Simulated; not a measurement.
**AlSiH (triplet): wave-function methods side by side at scale of all distances = 1.307, 6-31G**

Aim: climb from Hartree-Fock through coupled cluster and multireference methods for AlSiH (triplet) at one geometry and basis, and see what each rung misses.

Computed with an electronic-structure code, Gaussian basis. Level: 6-31G, core rule «outside noble gas», up to 10 orbitals frozen.

To be run: UHF; CCSD(T) on ROHF; CCSD(T) on UHF; BCCD(T) on ROHF; CISD; CCSDT(Q) on ROHF; CCSDT(Q) on UHF; CISDTQ; CCSDTQ on ROHF; CCSDTQ on UHF; CASSCF and MRCISD+Q, 4 electrons in 4 orbitals; CASSCF and NEVPT2, 4 electrons in 4 orbitals; CASSCF and MRCISD+Q, 8 electrons in 9 orbitals; CASSCF and NEVPT2, 8 electrons in 9 orbitals; Full CI.

9 further runs of the same task are left out: 2 for a mislabelled method, 5 that didn't finish, 2 set aside as unsound or not needed.

**1. The system**

The geometry derives from a PBE0/def2-TZVP stationary point (not a proven minimum). All distances are scaled together.

3 atoms, charge 0, spin multiplicity 3.

Atoms are counted from 1 here; the program's logs count them from 0.

No contacts short enough for the rule that draws bonds.

In the tables R marks a restricted open-shell determinant and U an unrestricted one; 'pair' is the active space of 4 electrons in 4 orbitals; 'valence' is the active space of 8 electrons in 9 orbitals; energies count from the table's Hartree-Fock row.

**2. UHF**

Input file in.yaml:

```yaml
crystal:
  periodic: [false, false, false]
  atoms:
    - {symbol: Si, position_ang: [0.000000, 0.000000, 2.729800]}
    - {symbol: Al, position_ang: [0.000000, 0.000000, -0.320041]}
    - {symbol: H, position_ang: [0.000000, 0.000000, -2.409759]}
basis:
  gaussian: {orbitals: 6-31G}
magnetization: {spin_polarized: true, initial_magnetization: 2}
hamiltonian: {xc: hf}
output: {orbitals: {seedname: orbitals}}
```

On the command line:

```
dft run in.yaml --threads 1 --pin off --events-out ev --progress --plain --max-ram 2393MiB
```

Log:

```text
Functional definition: HF
  name "HF"
  cite "Fock, Z. Phys. 61, 126 (1930) doi:10.1007/BF01340294"
  parent pbe
  exchange = exact_x
  correlation = 0
310 factors; integrals over basis functions are off by at most 1.2e-4 eV
mean field evaluation 1: about -14455.4141 eV, gradient 5.2e0 eV
mean field evaluation 2: about -14455.4153 eV, gradient 5.2e0 eV
mean field evaluation 4: about -14456.0343 eV, gradient 7.5e-1 eV
mean field evaluation 8: about -14456.0903 eV, gradient 4.8e-1 eV
mean field evaluation 16: about -14447.6725 eV, gradient 1.5e1 eV
mean field evaluation 32: about -14455.7941 eV, gradient 1.7e0 eV
mean field evaluation 64: about -14452.6074 eV, gradient 7.7e0 eV
mean field evaluation 96: about -14456.0691 eV, gradient 2.5e-1 eV
mean field evaluation 128: about -14456.0809 eV, gradient 4.0e-1 eV
mean field evaluation 160: about -14449.3075 eV, gradient 7.3e0 eV
mean field -14456.09677826 eV, -531.2517579067 hartree, gradient 1.6e-5 eV, S^2 2.122684; 7 other end points of the search recorded, 0 dependent functions left out
reference -14456.09677826 eV, -531.2517579067 hartree; 15, 13 occupied and 13, 15 virtual orbitals, 310 factors
Total energy: -14456.09677826 eV, -531.2517579067 hartree
```

Wall time 0.66 s (1 thread of Arm Neoverse V1, shared host).

From the report: ⟨S²⟩ of the determinant 2.123 (pure triplet: 2.00).

**3. CCSD(T) on ROHF**

in.yaml: that of step 2 with these lines changed.

```diff
@@ -8,4 +8,4 @@
   gaussian: {orbitals: 6-31G}
-magnetization: {spin_polarized: true, initial_magnetization: 2}
-hamiltonian: {xc: hf}
-output: {orbitals: {seedname: orbitals}}
+magnetization: {spin_polarized: false, initial_magnetization: 2}
+correlation: {method: ccsd_t, electrons: outside_noble_gas}
+output: {forces: true}
```

The command is unchanged.

Log, cut to the lines that bear on the results:

```text
Functional definition: HF
  name "HF"
  cite "Fock, Z. Phys. 61, 126 (1930) doi:10.1007/BF01340294"
  parent pbe
[...]
310 factors; integrals over basis functions are off by at most 1.2e-4 eV
[...]
mean field -14456.03804914 eV, -531.2495996513 hartree, gradient 3.3e-6 eV, S^2 2.000000; 13 other end points of the search recorded, 0 dependent functions left out
[...]
determinant -14456.03804914 eV, -531.2495996513 hartree, with singles and doubles -14458.37729171 eV, -531.3355652301 hartree
determinant -14454.97348691 eV, -531.2104777110 hartree, with singles and doubles -14457.31944711 eV, -531.2966901582 hartree
determinant -14453.97207640 eV, -531.1736765536 hartree, with singles and doubles -14456.56788143 eV, -531.2690706290 hartree
determinant -14453.47181826 eV, -531.1552924059 hartree, with singles and doubles -14456.35886845 eV, -531.2613895437 hartree
[...]
10 core orbitals not correlated: weight in the atoms' cores, before any rotation towards them, 1.000 or more for the frozen orbitals, at most 0.000 for the correlated occupied ones
reference -14456.03804914 eV, -531.2495996513 hartree; 5, 3 occupied and 13, 15 virtual orbitals, 310 factors
second order -1.46698198 eV of doubles, -0.01646216 eV of singles
cycle   1  -2.33778098 eV  change    1.5e-3 eV  update   3.2e-3
[...]
cycle  14  -2.33810358 eV  change   -4.9e-8 eV  update   3.6e-7
perturbative correction -0.06609862 eV, -0.0024290793 hartree
[...]
Total energy: -14458.44225133 eV, -531.3379524522 hartree
Atom 0 at     0.000000     0.000000     2.729800 Å, force     0.000000     0.000000    -0.974324 eV/Å
Atom 1 at     0.000000     0.000000    -0.320041 Å, force     0.000000     0.000000    -0.670497 eV/Å
Atom 2 at     0.000000     0.000000    -2.409759 Å, force     0.000000     0.000000     1.644821 eV/Å
Dipole moment:     0.000000    -0.000000    -0.158983 e Å
```

Wall time 2.2 s (1 thread of Arm Neoverse V1, shared host).

From the report: correlation -2.4042 eV; T1 0.053; largest double amplitude 0.13.

**4. CCSD(T) on UHF**

in.yaml: that of step 3 with these lines changed.

```diff
@@ -8,3 +8,3 @@
   gaussian: {orbitals: 6-31G}
-magnetization: {spin_polarized: false, initial_magnetization: 2}
+magnetization: {spin_polarized: true, initial_magnetization: 2}
 correlation: {method: ccsd_t, electrons: outside_noble_gas}
```

Same command.

Log, cut to the lines that bear on the results:

```text
Functional definition: HF
  name "HF"
  cite "Fock, Z. Phys. 61, 126 (1930) doi:10.1007/BF01340294"
  parent pbe
[...]
310 factors; integrals over basis functions are off by at most 1.2e-4 eV
[...]
mean field -14456.09677826 eV, -531.2517579067 hartree, gradient 5.6e-6 eV, S^2 2.122684; 21 other end points of the search recorded, 0 dependent functions left out
determinant -14456.09677826 eV, -531.2517579067 hartree, with singles and doubles -14458.37776779 eV, -531.3355827257 hartree
determinant -14455.09496543 eV, -531.2149419644 hartree, with singles and doubles -14457.32130409 eV, -531.2967584011 hartree
determinant -14454.36139714 eV, -531.1879838268 hartree, with singles and doubles -14456.14282475 eV, -531.2534500839 hartree
determinant -14454.35700844 eV, -531.1878225449 hartree, with singles and doubles -14456.47229994 eV, -531.2655580741 hartree
[...]
10 core orbitals not correlated: weight in the atoms' cores, before any rotation towards them, 1.000 or more for the frozen orbitals, at most 0.000 for the correlated occupied ones
reference -14456.09677826 eV, -531.2517579067 hartree; 5, 3 occupied and 13, 15 virtual orbitals, 310 factors
second order -1.41317438 eV of doubles, -0.00000000 eV of singles
cycle   1  -2.27933207 eV  change    1.7e-3 eV  update   3.6e-3
[...]
cycle  15  -2.28093602 eV  change   -7.5e-8 eV  update   2.4e-7
perturbative correction -0.06497048 eV, -0.0023876213 hartree
[...]
Total energy: -14458.44268477 eV, -531.3379683807 hartree
Atom 0 at     0.000000     0.000000     2.729800 Å, force     0.000000    -0.000000    -0.966467 eV/Å
Atom 1 at     0.000000     0.000000    -0.320041 Å, force    -0.000000     0.000000    -0.685587 eV/Å
Atom 2 at     0.000000     0.000000    -2.409759 Å, force    -0.000000    -0.000000     1.652053 eV/Å
Dipole moment:     0.000000    -0.000000    -0.156468 e Å
```

It took 2.1 s on 1 thread of Arm Neoverse V1, shared host.

From the report: ⟨S²⟩ of the determinant 2.123 (pure triplet: 2.00); correlation -2.3459 eV; T1 0.055; largest double amplitude 0.13.

**5. BCCD(T) on ROHF**

in.yaml: that of step 4 with these lines changed.

```diff
@@ -8,4 +8,3 @@
   gaussian: {orbitals: 6-31G}
-magnetization: {spin_polarized: true, initial_magnetization: 2}
-correlation: {method: ccsd_t, electrons: outside_noble_gas}
-output: {forces: true}
+magnetization: {spin_polarized: false, initial_magnetization: 2}
+correlation: {method: bccd_t, electrons: outside_noble_gas}
```

The command is unchanged.

Log, cut to the lines that bear on the results:

```text
Functional definition: HF
  name "HF"
  cite "Fock, Z. Phys. 61, 126 (1930) doi:10.1007/BF01340294"
  parent pbe
[...]
310 factors; integrals over basis functions are off by at most 1.2e-4 eV
[...]
mean field -14456.03804914 eV, -531.2495996513 hartree, gradient 3.3e-6 eV, S^2 2.000000; 13 other end points of the search recorded, 0 dependent functions left out
[...]
determinant -14456.03804914 eV, -531.2495996513 hartree, with singles and doubles -14458.37729171 eV, -531.3355652301 hartree
determinant -14454.97348691 eV, -531.2104777110 hartree, with singles and doubles -14457.31944711 eV, -531.2966901582 hartree
determinant -14453.97207640 eV, -531.1736765536 hartree, with singles and doubles -14456.56788143 eV, -531.2690706290 hartree
determinant -14453.47181826 eV, -531.1552924059 hartree, with singles and doubles -14456.35886845 eV, -531.2613895437 hartree
determinant -14452.80456708 eV, -531.1307713772 hartree, with singles and doubles -14456.13590348 eV, -531.2531957320 hartree
determinant -14452.79479817 eV, -531.1304123764 hartree, with singles and doubles -14455.49393142 eV, -531.2296036939 hartree
10 core orbitals not correlated: weight in the atoms' cores, before any rotation towards them, 1.000 or more for the frozen orbitals, at most 0.000 for the correlated occupied ones
reference -14456.03804914 eV, -531.2495996513 hartree; 5, 3 occupied and 13, 15 virtual orbitals, 310 factors
second order -1.46698198 eV of doubles, -0.01646216 eV of singles
cycle   1  -2.33574098 eV  change    3.5e-3 eV  update   2.3e-2
[...]
cycle  13  -2.31781232 eV  change    2.7e-6 eV  update   7.2e-6
perturbative correction -0.08348203 eV, -0.0030679080 hartree
Total energy: -14458.43934348 eV, -531.3378455908 hartree
```

Wall time 1.9 s (1 thread of Arm Neoverse V1, shared host).

From the report: correlation -2.4013 eV; largest double amplitude 0.13.

**6. CISD**

in.yaml: that of step 5 with these lines changed.

```diff
@@ -9,2 +9,2 @@
 magnetization: {spin_polarized: false, initial_magnetization: 2}
-correlation: {method: bccd_t, electrons: outside_noble_gas}
+correlation: {active_space: {ras: {orbitals: [3, 2, 13], electrons: 8, max_holes: 2, max_particles: 2}, fixed_orbitals: true}}
```

Same command.

Log:

```text
Functional definition: HF
  name "HF"
  cite "Fock, Z. Phys. 61, 126 (1930) doi:10.1007/BF01340294"
  parent pbe
  exchange = exact_x
  correlation = 0
310 factors; integrals over basis functions are off by at most 1.2e-4 eV
mean field evaluation 1: about -14455.3136 eV, gradient 6.7e0 eV
mean field evaluation 2: about -14455.3147 eV, gradient 6.7e0 eV
mean field evaluation 4: about -14456.0137 eV, gradient 9.3e-1 eV
mean field evaluation 8: about -14456.0380 eV, gradient 2.2e-4 eV
mean field evaluation 16: about -14452.8041 eV, gradient 2.2e-1 eV
mean field evaluation 32: about -14455.0697 eV, gradient 6.7e-1 eV
mean field evaluation 64: about -14454.9735 eV, gradient 5.8e-5 eV
mean field -14456.03804914 eV, -531.2495996513 hartree, gradient 3.3e-6 eV, S^2 2.000000; 10 other end points of the search recorded, 0 dependent functions left out
reference -14456.03804914 eV, -531.2495996513 hartree; 15, 13 occupied and 13, 15 virtual orbitals, 310 factors
state -14458.21989099 eV, -531.3297808606 hartree
Total energy: -14458.21989099 eV, -531.3297808606 hartree
```

Run time: 1 s. Hardware: 1 thread of Arm Neoverse V1, shared host.

From the report: 3,908 determinants.

**7. CCSDT(Q) on ROHF**

in.yaml: that of step 6 with these lines changed.

```diff
@@ -9,2 +9,2 @@
 magnetization: {spin_polarized: false, initial_magnetization: 2}
-correlation: {active_space: {ras: {orbitals: [3, 2, 13], electrons: 8, max_holes: 2, max_particles: 2}, fixed_orbitals: true}}
+correlation: {method: ccsdt_q, electrons: outside_noble_gas}
```

Same command.

Log, cut to the lines that bear on the results:

```text
Functional definition: HF
  name "HF"
  cite "Fock, Z. Phys. 61, 126 (1930) doi:10.1007/BF01340294"
  parent pbe
[...]
548 factors; integrals over basis functions are off by at most 5.9e-8 eV
[...]
mean field -14456.03808112 eV, -531.2496008265 hartree, gradient 1.9e-6 eV, S^2 2.000000; 13 other end points of the search recorded, 0 dependent functions left out
[...]
determinant -14456.03808112 eV, -531.2496008265 hartree, with singles and doubles -14458.37732732 eV, -531.3355665390 hartree
determinant -14454.97352130 eV, -531.2104789748 hartree, with singles and doubles -14457.31947514 eV, -531.2966911883 hartree
determinant -14453.97212932 eV, -531.1736784981 hartree, with singles and doubles -14456.56791720 eV, -531.2690719433 hartree
determinant -14453.47184075 eV, -531.1552932324 hartree, with singles and doubles -14456.35889187 eV, -531.2613904044 hartree
determinant -14452.80460559 eV, -531.1307727925 hartree, with singles and doubles -14456.13593703 eV, -531.2531969651 hartree
determinant -14452.79483930 eV, -531.1304138881 hartree, with singles and doubles -14455.49396643 eV, -531.2296049805 hartree
10 core orbitals not correlated: weight in the atoms' cores, before any rotation towards them, 1.000 or more for the frozen orbitals, at most 0.000 for the correlated occupied ones
reference -14456.03808112 eV, -531.2496008265 hartree; 5, 3 occupied and 13, 15 virtual orbitals, 548 factors
second order -1.46701255 eV of doubles, -0.01646155 eV of singles
cycle   1  -1.94139881 eV  change   -4.6e-1 eV  update   9.3e-2
[...]
cycle  24  -2.44967500 eV  change   -4.7e-7 eV  update   3.0e-7
perturbative correction -0.00578765 eV, -0.0002126924 hartree
Total energy: -14458.49354377 eV, -531.3398374145 hartree
```

Wall time 4.8 s (1 thread of Arm Neoverse V1, shared host).

From the report: correlation -2.4555 eV; T1 0.059; largest double amplitude 0.15.

**8. CCSDT(Q) on UHF**

in.yaml: that of step 7 with these lines changed.

```diff
@@ -8,3 +8,3 @@
   gaussian: {orbitals: 6-31G}
-magnetization: {spin_polarized: false, initial_magnetization: 2}
+magnetization: {spin_polarized: true, initial_magnetization: 2}
 correlation: {method: ccsdt_q, electrons: outside_noble_gas}
```

Launched as before.

Log, cut to the lines that bear on the results:

```text
Functional definition: HF
  name "HF"
  cite "Fock, Z. Phys. 61, 126 (1930) doi:10.1007/BF01340294"
  parent pbe
[...]
548 factors; integrals over basis functions are off by at most 5.9e-8 eV
[...]
mean field -14456.09681341 eV, -531.2517591985 hartree, gradient 5.9e-6 eV, S^2 2.122699; 21 other end points of the search recorded, 0 dependent functions left out
determinant -14456.09681341 eV, -531.2517591985 hartree, with singles and doubles -14458.37780262 eV, -531.3355840057 hartree
determinant -14455.09499550 eV, -531.2149430694 hartree, with singles and doubles -14457.32133198 eV, -531.2967594257 hartree
determinant -14454.36144820 eV, -531.1879857034 hartree, with singles and doubles -14456.14286248 eV, -531.2534514706 hartree
determinant -14454.35706366 eV, -531.1878245745 hartree, with singles and doubles -14456.47233256 eV, -531.2655592728 hartree
[...]
determinant -14453.58600037 eV, -531.1594885210 hartree, with singles and doubles -14455.54927051 eV, -531.2316373681 hartree
determinant -14453.57012265 eV, -531.1589050255 hartree, with singles and doubles -14455.46791841 eV, -531.2286477335 hartree
determinant -14453.50767047 eV, -531.1566099503 hartree, with singles and doubles -14456.36134722 eV, -531.2614806368 hartree
10 core orbitals not correlated: weight in the atoms' cores, before any rotation towards them, 1.000 or more for the frozen orbitals, at most 0.000 for the correlated occupied ones
reference -14456.09681341 eV, -531.2517591985 hartree; 5, 3 occupied and 13, 15 virtual orbitals, 548 factors
second order -1.41319359 eV of doubles, -0.00000000 eV of singles
cycle   1  -1.85918884 eV  change   -4.5e-1 eV  update   9.4e-2
[...]
cycle  23  -2.39112114 eV  change    6.8e-7 eV  update   6.2e-7
perturbative correction -0.00625964 eV, -0.0002300377 hartree
Total energy: -14458.49419419 eV, -531.3398613172 hartree
```

Run time: 4.4 s. Hardware: 1 thread of Arm Neoverse V1, shared host.

From the report: ⟨S²⟩ of the determinant 2.123 (pure triplet: 2.00); correlation -2.3974 eV; T1 0.062; largest double amplitude 0.15.

**9. CISDTQ**

in.yaml: that of step 8 with these lines changed.

```diff
@@ -8,3 +8,3 @@
   gaussian: {orbitals: 6-31G}
-magnetization: {spin_polarized: true, initial_magnetization: 2}
-correlation: {method: ccsdt_q, electrons: outside_noble_gas}
+magnetization: {spin_polarized: false, initial_magnetization: 2}
+correlation: {active_space: {ras: {orbitals: [3, 2, 13], electrons: 8, max_holes: 4, max_particles: 4}, fixed_orbitals: true}}
```

Launched as before.

Log:

```text
Functional definition: HF
  name "HF"
  cite "Fock, Z. Phys. 61, 126 (1930) doi:10.1007/BF01340294"
  parent pbe
  exchange = exact_x
  correlation = 0
310 factors; integrals over basis functions are off by at most 1.2e-4 eV
mean field evaluation 1: about -14455.3136 eV, gradient 6.7e0 eV
mean field evaluation 2: about -14455.3147 eV, gradient 6.7e0 eV
mean field evaluation 4: about -14456.0137 eV, gradient 9.3e-1 eV
mean field evaluation 8: about -14456.0380 eV, gradient 2.2e-4 eV
mean field evaluation 16: about -14452.8041 eV, gradient 2.2e-1 eV
mean field evaluation 32: about -14455.0697 eV, gradient 6.7e-1 eV
mean field evaluation 64: about -14454.9735 eV, gradient 5.8e-5 eV
mean field -14456.03804914 eV, -531.2495996513 hartree, gradient 3.3e-6 eV, S^2 2.000000; 10 other end points of the search recorded, 0 dependent functions left out
reference -14456.03804914 eV, -531.2495996513 hartree; 15, 13 occupied and 13, 15 virtual orbitals, 310 factors
state -14458.48419873 eV, -531.3394939906 hartree
Total energy: -14458.48419873 eV, -531.3394939906 hartree
```

It took 6.5 s on 1 thread of Arm Neoverse V1, shared host.

From the report: 276,300 determinants.

**10. CCSDTQ on ROHF**

in.yaml: that of step 9 with these lines changed.

```diff
@@ -9,2 +9,2 @@
 magnetization: {spin_polarized: false, initial_magnetization: 2}
-correlation: {active_space: {ras: {orbitals: [3, 2, 13], electrons: 8, max_holes: 4, max_particles: 4}, fixed_orbitals: true}}
+correlation: {method: ccsdtq, electrons: outside_noble_gas}
```

Same command.

Log, cut to the lines that bear on the results:

```text
Functional definition: HF
  name "HF"
  cite "Fock, Z. Phys. 61, 126 (1930) doi:10.1007/BF01340294"
  parent pbe
[...]
548 factors; integrals over basis functions are off by at most 5.9e-8 eV
[...]
mean field -14456.03808112 eV, -531.2496008265 hartree, gradient 1.9e-6 eV, S^2 2.000000; 13 other end points of the search recorded, 0 dependent functions left out
[...]
determinant -14456.03808112 eV, -531.2496008265 hartree, with singles and doubles -14458.37732732 eV, -531.3355665390 hartree
determinant -14454.97352130 eV, -531.2104789748 hartree, with singles and doubles -14457.31947514 eV, -531.2966911883 hartree
determinant -14453.97212932 eV, -531.1736784981 hartree, with singles and doubles -14456.56791720 eV, -531.2690719433 hartree
determinant -14453.47184075 eV, -531.1552932324 hartree, with singles and doubles -14456.35889187 eV, -531.2613904044 hartree
determinant -14452.80460559 eV, -531.1307727925 hartree, with singles and doubles -14456.13593703 eV, -531.2531969651 hartree
determinant -14452.79483930 eV, -531.1304138881 hartree, with singles and doubles -14455.49396643 eV, -531.2296049805 hartree
10 core orbitals not correlated: weight in the atoms' cores, before any rotation towards them, 1.000 or more for the frozen orbitals, at most 0.000 for the correlated occupied ones
reference -14456.03808112 eV, -531.2496008265 hartree; 5, 3 occupied and 13, 15 virtual orbitals, 548 factors
second order -1.46701255 eV of doubles, -0.01646155 eV of singles
cycle   1  -1.94139881 eV  change   -4.6e-1 eV  update   9.3e-2
[...]
cycle  25  -2.45635841 eV  change   -4.3e-7 eV  update   9.9e-7
Total energy: -14458.49443953 eV, -531.3398703332 hartree
```

Wall time 30 s (1 thread of Arm Neoverse V1, shared host).

From the report: correlation -2.4564 eV; T1 0.059; largest double amplitude 0.15.

(Continued in part 2 of 2.)
